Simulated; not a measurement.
With r²SCAN in a plane-wave PAW code, GeIr in the orthorhombic phase (Pnma; Ge on 4c, Ir on 4c) relaxes to a = 5.571 Å, b = 3.569 Å, c = 6.288 Å. Its formation energy from the elements is -0.34 eV/atom, with no fitted shifts.

Electronic character: metallic (no gap).

The bulk modulus is 173 GPa. Bader charges are Ge +0.62, Ir -0.62 e.

Measured, for comparison: ΔH_f (eV/atom) -0.34 [room temperature; 298 K; as given in Amanda Wang, Ryan Kingsbury, Matthew McDermott et al., Scientific Reports (2021), doi:10.1038/s41598-021-94550-5] against -0.34. The calculation is for a static lattice.

The first step of the workflow began from a Materials Project structure, measured or hypothetical; the Crystallography Open Database files this formula in space group No. 62, but the cells were not matched. Its standing as an ambient phase is unchecked. The cell keeps a stress of up to 0.2 GPa. The cell was relaxed with r²SCAN under the symmetry of its start; whether a distortion lowers the energy is not shown. The run is not spin-polarised. The references are the lowest solids computed at this level, not always the standard phases. Spin–orbit coupling is left out wherever it is not named.

Potentials: the later of the program's two PAW sets.
